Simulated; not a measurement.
In r²SCAN (plane waves, PAW), YN in the rock salt structure (Fm-3m) relaxes to a = 4.896 Å. Y has 6 nearest neighbours from 2.45 Å (octahedral); N has 6 nearest neighbours from 2.45 Å (octahedral). Its formation energy from the elements is -1.97 eV/atom, with no fitted shifts.

It is gapped at this level: 0.58 eV (indirect). The valence maximum lies at Γ and the conduction minimum at X (3 equivalent valleys). The electron mass is 0.15, 0.15, 1.3 mₑ (principal values).

An equation-of-state fit gives a bulk modulus of 169 GPa.

Measured, for comparison: a (Å) 4.877 [temperature not stated; as given in G. Soto, M.G. Moreno-Armenta, A. Reyes-Serrato, Computational Materials Science (2007), arXiv:cond-mat/0703568] against 4.896; ΔH_f (eV/atom) -1.55 [room temperature; 298 K; as given in Rico Friedrich, Stefano Curtarolo, The Journal of Chemical Physics (2024), arXiv:2310.18187] against -1.97. The calculation is for a static lattice.

Symmetry was held in the r²SCAN relaxation. No spin polarisation was allowed. The references are the lowest solids computed at this level, not always the standard phases (solids in place of the gases). Spin–orbit coupling is left out wherever it is not named.

Potentials: the later of the program's two PAW sets.
